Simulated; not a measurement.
**CH₂NO₂−: functionals against CCSD(T) at one geometry**

The atoms stand at a frame of a short trajectory. How far do the functionals agree with CCSD(T) there?

The runs use an electronic-structure code, Gaussian basis; single points in def2-TZVPPD.

Correlated methods freeze the cores.

## 1. The starting structure

SMILES `NC(=O)[O-]`, 6 atoms, charge -1, spin multiplicity 1.

Atoms are counted from 1 here; the program's logs count them from 0.

Bond lengths: N1–C2 1.396 Å, N1–H5 1.013 Å, N1–H6 1.034 Å, C2–O3 1.275 Å, C2–O4 1.249 Å. Angles: C2–N1–H5 110.6°, C2–N1–H6 109.0°, H5–N1–H6 113.1°, N1–C2–O3 116.2°, N1–C2–O4 119.8°, O3–C2–O4 124.0°.

Coordinates:

```xyz
6
CH2NO2
N     0.74218    0.13606    0.20864
C    -0.51833   -0.00288   -0.37523
O    -1.33852    0.95306   -0.17648
O    -0.76205   -0.99409   -1.09589
H     1.16185   -0.77173    0.37076
H     0.65374    0.70216    1.06994
```

## 2. PBE-D4/def2-TZVPPD

Contents of run/in.yaml:

```yaml
crystal:
  periodic: [false, false, false]
  atoms:
    - {symbol: N, position_ang: [0.742175, 0.136065, 0.208636]}
    - {symbol: C, position_ang: [-0.518331, -0.002881, -0.375234]}
    - {symbol: O, position_ang: [-1.338516, 0.953057, -0.176478]}
    - {symbol: O, position_ang: [-0.762054, -0.994095, -1.095888]}
    - {symbol: H, position_ang: [1.161851, -0.771734, 0.370763]}
    - {symbol: H, position_ang: [0.653743, 0.702158, 1.069940]}
basis:
  gaussian: {orbitals: "def2-TZVPPD.json"}
total_charge: -1
hamiltonian: {xc: pbe, dispersion: d4}
output: {forces: true}
```

The basis file named in the input lies beside it (Basis Set Exchange, JSON).

Run with:

```bash
$ dft run in.yaml --threads 2 --pin off --events-out ev --progress --plain --max-ram 3481MiB
```

What it wrote:

```text
Functional definition: PBE
  name "PBE"
  cite "Perdew, Burke & Ernzerhof, Phys. Rev. Lett. 77, 3865 (1996) doi:10.1103/PhysRevLett.77.3865"
  parent pbe
  parameter kappa = 0.804
  parameter beta = 0.06672455060314922
  exchange = pbe_x(kappa = kappa, mu = beta*pi^2/3)
  correlation = pbe_c(beta = beta)
839 factors; their error is unknown
mean field evaluation 1: about -6646.8282 eV, gradient 5.0e1 eV
mean field evaluation 2: about -6596.1005 eV, gradient 1.4e2 eV
mean field evaluation 4: about -6650.9445 eV, gradient 1.0e1 eV
mean field evaluation 8: about -6651.2241 eV, gradient 2.3e-1 eV
mean field evaluation 16: about -6651.2129 eV, gradient 7.5e-3 eV
mean field -6651.21285297 eV, -244.4275639926 hartree, gradient 3.0e-5 eV, S^2 0.000000; 0 other end points of the search recorded, 0 dependent functions left out
the calculation of the forces begins
reference -6651.21289601 eV, -244.4275655742 hartree; 16, 16 occupied and 172, 172 virtual orbitals, 839 factors
Total energy: -6651.30822965 eV, -244.4310690210 hartree
Atom 0 at     0.742175     0.136065     0.208636 Å, force     1.128486     0.475731     1.151261 eV/Å
Atom 1 at    -0.518331    -0.002881    -0.375234 Å, force    -2.527999     1.019692    -0.858391 eV/Å
Atom 2 at    -1.338516     0.953057    -0.176478 Å, force     0.320676     0.373680     0.498200 eV/Å
Atom 3 at    -0.762054    -0.994095    -1.095888 Å, force     0.616273    -1.295477    -0.423472 eV/Å
Atom 4 at     1.161851    -0.771734     0.370763 Å, force     0.233581    -0.201222     0.135332 eV/Å
Atom 5 at     0.653743     0.702158     1.069940 Å, force     0.228982    -0.372404    -0.502930 eV/Å
Dipole moment:     0.645522    -0.095508     0.537372 e Å
```

It took 1.8 s on 2 threads of Arm Neoverse V2, shared host; peak memory 0.41 GiB.

## 3. r2SCAN-D4/def2-TZVPPD

run/in.yaml, as its differences from that of step 2:

```diff
@@ -12,3 +12,3 @@
 total_charge: -1
-hamiltonian: {xc: pbe, dispersion: d4}
+hamiltonian: {xc: r2scan, dispersion: d4}
 output: {forces: true}
```

Run with:

```bash
$ dft run in.yaml --threads 2 --pin off --events-out ev --progress --plain --max-ram 3481MiB
```

What it wrote (excerpt; [...] marks lines left out):

```text
Functional definition: r2SCAN
  name "r2SCAN"
  cite "Furness, Kaplan, Ning, Perdew & Sun, J. Phys. Chem. Lett. 11, 8208 (2020) doi:10.1021/acs.jpclett.0c02405"
  cite "Furness, Kaplan, Ning, Perdew & Sun, J. Phys. Chem. Lett. 11, 9248 (2020) doi:10.1021/acs.jpclett.0c03077"
  parent r2scan
[...]
839 factors; their error is unknown
[...]
mean field -6654.89198421 eV, -244.5627695721 hartree, gradient 8.6e-5 eV, S^2 0.000000; 0 other end points of the search recorded, 0 dependent functions left out
[...]
reference -6654.89199897 eV, -244.5627701142 hartree; 16, 16 occupied and 172, 172 virtual orbitals, 839 factors
Total energy: -6654.91443790 eV, -244.5635947297 hartree
Atom 0 at     0.742175     0.136065     0.208636 Å, force     0.976558     0.332144     1.325685 eV/Å
Atom 1 at    -0.518331    -0.002881    -0.375234 Å, force    -2.863815     1.018267    -1.042110 eV/Å
Atom 2 at    -1.338516     0.953057    -0.176478 Å, force     0.772340    -0.115761     0.418907 eV/Å
Atom 3 at    -0.762054    -0.994095    -1.095888 Å, force     0.794588    -0.765505    -0.008826 eV/Å
Atom 4 at     1.161851    -0.771734     0.370763 Å, force     0.078016     0.092373     0.084361 eV/Å
Atom 5 at     0.653743     0.702158     1.069940 Å, force     0.242314    -0.561519    -0.778016 eV/Å
Dipole moment:     0.669482    -0.097670     0.555476 e Å
```

Run time: 2.8 s. Hardware: 2 threads of Arm Neoverse V2, shared host; peak memory 0.41 GiB.

## 4. PBE0-D4/def2-TZVPPD

run/in.yaml, as its differences from that of step 3:

```diff
@@ -12,3 +12,3 @@
 total_charge: -1
-hamiltonian: {xc: r2scan, dispersion: d4}
-output: {forces: true}
+hamiltonian: {xc: pbe0, dispersion: d4}
+output: {forces: true, orbitals: {seedname: orbitals}}
```

Run with:

```bash
$ dft run in.yaml --threads 2 --pin off --events-out ev --progress --plain --max-ram 3481MiB
```

What it wrote (excerpt; [...] marks lines left out):

```text
Functional definition: PBE0
  name "PBE0"
  cite "Adamo & Barone, J. Chem. Phys. 110, 6158 (1999) doi:10.1063/1.478522"
[... 2 set-up lines as earlier in the session ...]
[...]
839 factors; their error is unknown
[...]
mean field -6650.97752503 eV, -244.4189158504 hartree, gradient 1.8e-5 eV, S^2 0.000000; 0 other end points of the search recorded, 0 dependent functions left out
[...]
reference -6650.97755829 eV, -244.4189170725 hartree; 16, 16 occupied and 172, 172 virtual orbitals, 839 factors
Total energy: -6651.05543707 eV, -244.4217790650 hartree
Atom 0 at     0.742175     0.136065     0.208636 Å, force     0.777748     0.259673     1.350476 eV/Å
Atom 1 at    -0.518331    -0.002881    -0.375234 Å, force    -2.953122     1.055898    -1.140781 eV/Å
Atom 2 at    -1.338516     0.953057    -0.176478 Å, force     1.042187    -0.446428     0.366555 eV/Å
Atom 3 at    -0.762054    -0.994095    -1.095888 Å, force     0.864971    -0.441663     0.246037 eV/Å
Atom 4 at     1.161851    -0.771734     0.370763 Å, force     0.031035     0.177600     0.051029 eV/Å
Atom 5 at     0.653743     0.702158     1.069940 Å, force     0.237181    -0.605079    -0.873316 eV/Å
Dipole moment:     0.683512    -0.099013     0.566229 e Å
```

Run time: 2.1 s. Hardware: 2 threads of Arm Neoverse V2, shared host; peak memory 0.41 GiB.

## 5. wB97M-V/def2-TZVPPD

run/in.yaml, as its differences from that of step 4:

```diff
@@ -12,3 +12,3 @@
 total_charge: -1
-hamiltonian: {xc: pbe0, dispersion: d4}
-output: {forces: true, orbitals: {seedname: orbitals}}
+hamiltonian: {xc: {name: wB97M-V}}
+output: {forces: true}
```

Run with:

```bash
$ dft run in.yaml --threads 2 --pin off --events-out ev --progress --plain --max-ram 3481MiB
```

What it wrote (excerpt; [...] marks lines left out):

```text
Functional definition: wB97M-V
  name "wB97M-V"
  cite "Mardirossian & Head-Gordon, J. Chem. Phys. 144, 214110 (2016) doi:10.1063/1.4952647"
  cite "Becke, J. Chem. Phys. 107, 8554 (1997) doi:10.1063/1.475007"
  cite "Vydrov & Van Voorhis, J. Chem. Phys. 133, 244103 (2010) doi:10.1063/1.3521275"
  # Of w^i u^j: cxij and so on, Table III.
[...]
  gx(w, u) = 1 - cx + cx01*u + cx10*w
  gss(w, u) = css00 + css04*u^4 + css10*w + css20*w^2 + css43*w^4*u^3
  gos(w, u) = cos00 + cos10*w + (cos20 + cos21*u)*w^2 + (cos60 + cos61*u)*w^6
[...]
      + integral(e_c_pw_mod_opposite_spin*gos(b97_w_opposite, b97_u_opposite)) + vv10(b, c)
839 factors; their error is unknown
242 factors; integrals over basis functions are off by at most 2.4e-5 eV
[...]
mean field -6656.33248994 eV, -244.6157071811 hartree, gradient 3.3e-5 eV, S^2 0.000000; 0 other end points of the search recorded, 0 dependent functions left out
[...]
reference -6656.33254338 eV, -244.6157091449 hartree; 16, 16 occupied and 172, 172 virtual orbitals, 839 factors
Total energy: -6656.33254338 eV, -244.6157091449 hartree
Atom 0 at     0.742175     0.136065     0.208636 Å, force     0.968129     0.260741     1.452114 eV/Å
Atom 1 at    -0.518331    -0.002881    -0.375234 Å, force    -2.939776     1.060610    -1.155510 eV/Å
Atom 2 at    -1.338516     0.953057    -0.176478 Å, force     0.917901    -0.334022     0.392703 eV/Å
Atom 3 at    -0.762054    -0.994095    -1.095888 Å, force     0.817885    -0.572519     0.160175 eV/Å
Atom 4 at     1.161851    -0.771734     0.370763 Å, force     0.008545     0.194834     0.038494 eV/Å
Atom 5 at     0.653743     0.702158     1.069940 Å, force     0.227315    -0.609644    -0.887976 eV/Å
Dipole moment:     0.695995    -0.101348     0.575327 e Å
```

Wall time 7 s (2 threads of Arm Neoverse V2, shared host); peak memory 0.42 GiB.

## 6. CCSD(T)/def2-TZVPPD

run/in.yaml, as its differences from that of step 5:

```diff
@@ -12,3 +12,3 @@
 total_charge: -1
-hamiltonian: {xc: {name: wB97M-V}}
+correlation: {method: ccsd_t}
 output: {forces: true}
```

Run with:

```bash
$ dft run in.yaml --threads 2 --pin off --events-out ev --progress --plain --max-ram 3481MiB
```

What it wrote (excerpt; [...] marks lines left out):

```text
Functional definition: HF
  name "HF"
  cite "Fock, Z. Phys. 61, 126 (1930) doi:10.1007/BF01340294"
[... 1 set-up line as earlier in the session ...]
[...]
1149 factors; integrals over basis functions are off by at most 8.3e-4 eV
[...]
mean field -6622.05449989 eV, -243.3560142812 hartree, gradient 2.1e-6 eV, S^2 0.000000; 0 other end points of the search recorded, 0 dependent functions left out
4 core orbitals not correlated: weight in the atoms' cores, before any rotation towards them, 1.000 or more for the frozen orbitals, at most 0.000 for the correlated occupied ones
reference -6622.05449989 eV, -243.3560142812 hartree; 12, 12 occupied and 172, 172 virtual orbitals, 1149 factors
second order -23.13027422 eV of doubles, -0.00000000 eV of singles
cycle   1  -22.42573043 eV  change    7.0e-1 eV  update   1.3e-1
[...]
cycle  12  -23.14710108 eV  change    3.5e-6 eV  update   6.5e-6
perturbative correction -1.03256549 eV, -0.0379460819 hartree
[...]
working
working
working
working
working
working
Total energy: -6646.23416646 eV, -244.2446006381 hartree
Atom 0 at     0.742175     0.136065     0.208636 Å, force     1.165511     0.353441     1.397797 eV/Å
Atom 1 at    -0.518331    -0.002881    -0.375234 Å, force    -2.880558     1.043571    -1.043888 eV/Å
Atom 2 at    -1.338516     0.953057    -0.176478 Å, force     0.691550    -0.005990     0.465176 eV/Å
Atom 3 at    -0.762054    -0.994095    -1.095888 Å, force     0.779556    -0.917545    -0.090471 eV/Å
Atom 4 at     1.161851    -0.771734     0.370763 Å, force     0.026939     0.124964     0.081483 eV/Å
Atom 5 at     0.653743     0.702158     1.069940 Å, force     0.217002    -0.598441    -0.810097 eV/Å
Dipole moment:     0.679288    -0.101064     0.564594 e Å
```

Wall time 7.2 min (2 threads of Arm Neoverse V2, shared host); peak memory 2.2 GiB.

## 7. The levels compared

| method | RMS force component (eV/Å) | RMS error against CCSD(T) (eV/Å) | angle to CCSD(T) forces (°) |
| --- | --- | --- | --- |
| PBE-D4 | 0.891 | 0.247 | 14.3 |
| r2SCAN-D4 | 0.947 | 0.074 | 4.1 |
| PBE0-D4 | 0.980 | 0.218 | 12.8 |
| wB97M-V | 0.989 | 0.154 | 9.0 |
| CCSD(T) | 0.976 | reference | reference |

Cost and force error (times from a shared host):

| method | time | RMS force error (eV/Å) |
| --- | --- | --- |
| PBE-D4 | 1.8 s | 0.247 |
| r2SCAN-D4 | 2.8 s | 0.074 |
| PBE0-D4 | 2.1 s | 0.218 |
| wB97M-V | 7 s | 0.154 |
| CCSD(T) | 7.2 min | 0 |

## 8. Outcome

| quantity | value |
| --- | --- |
| RMS force component | 0.891 to 0.989 eV/Å over the methods |
| RMS force error | PBE-D4 0.247, r2SCAN-D4 0.074, PBE0-D4 0.218, wB97M-V 0.154 eV/Å |
| HOMO and LUMO, PBE0-D4 | -0.86 and 4.13 eV |
| T1 diagnostic | 0.018 |

On forces the order runs from r2SCAN-D4 to PBE-D4. Frozen-core CCSD(T) forces in triple zeta carry basis errors of their own, and this is one geometry, so small gaps rank nothing.
